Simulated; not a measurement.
System: chalcopyrite ZnGeP2. Method: r²SCAN (PAW).

Run with plane-wave cutoff 560 eV, 10×10×10 k mesh, Fermi–Dirac smearing 0.01 eV, scalar-relativistic PAW data made under PBE.

Properties against volume (c/a stays at 1.971):

Shape and atoms are relaxed at each volume.

```tsv
V (Å³/atom)	P (GPa)	direct gap at Γ (eV)	smallest gap on the k mesh (eV)
19.100	3.78	1.536	1.393
19.498	1.78	1.583	1.424
19.896	0.00	1.624	1.452
20.294	-1.60	1.668	1.477
20.692	-3.03	1.565	1.448
```

The fundamental gap (1.43 eV at the equilibrium volume, with added k points) lies elsewhere than Γ–Γ.

Measured, for comparison: band gap 2.05 eV (temperature not stated, not corrected to a static lattice, pseudodirect, sources range from 1.80 to 2.20; as tabulated in Rashkeev et al. (1999), arXiv:cond-mat/9809378).

Spin–orbit coupling is not included.
